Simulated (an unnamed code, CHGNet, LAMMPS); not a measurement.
Ladder of methods for the lattice parameter c of graphite

Reference value: 6.67 Å (measured, low temperature, zero-point motion not removed; as tabulated in Berland et al. (2010), arXiv:1007.3305).

```tsv
level (code)	value (Å)	difference (%)
LCBOP C.lcbop (LAMMPS)	6.692	+0.33
CHGNet 0.3.0	7.684	+15.2
LDA (unnamed code)	6.653	-0.25
PBE (unnamed code)	8.718	+31
PBEsol-D3(BJ) (unnamed code)	6.578	-1.38
rVV10 (unnamed code)	6.744	+1.11
r²SCAN (unnamed code)	7.061	+5.86
r²SCAN-D4 (unnamed code)	6.753	+1.24
HSE06-D3(BJ) (unnamed code)	6.725	+0.82
```

Once the reference is moved by up to 0.47 % (a margin picked here for doubts on the reference and the settings, and for temperature and zero-point motion) and values within 0.17 % count as equal, the nearest can be LDA (-0.25 %) or LCBOP C.lcbop (+0.33 %). Farthest off among them: PBE (+31 %). Within 2 %: LCBOP C.lcbop, LDA, PBEsol-D3(BJ), rVV10, r²SCAN-D4, HSE06-D3(BJ).

The measured value isn't corrected to a static lattice, so vibrations enter the comparison.  CHGNet 0.3.0: the structure is the same graphite stacking with the layers too far apart; the potential is trained on PBE and PBE+U data, which have no dispersion term. LDA: LDA has no dispersion term either, though it tends to give short spacings of layers, chains or molecules. PBE: for a layered or molecular solid the relaxed cell lies over 5 % above the published volume, where the minimum can be shallow. PBE, r²SCAN: the cell comes from a level without a dispersion term, which matters for the spacing of layers, chains or molecules. Cutoffs and k meshes differ between the levels. The unnamed code's density-functional and Hartree–Fock values are scalar-relativistic unless marked +SOC, with PAW data made under PBE.

Empirical potentials (LCBOP C.lcbop) are fitted to chosen data: where that held the value shown, agreement is built in, and what lay outside the fit can be far off. Machine-learned potentials (CHGNet 0.3.0) are trained on DFT data: a solid inside that data is no test of them.

Differences are worked out from the printed values.

The unnamed code is a first-principles code.
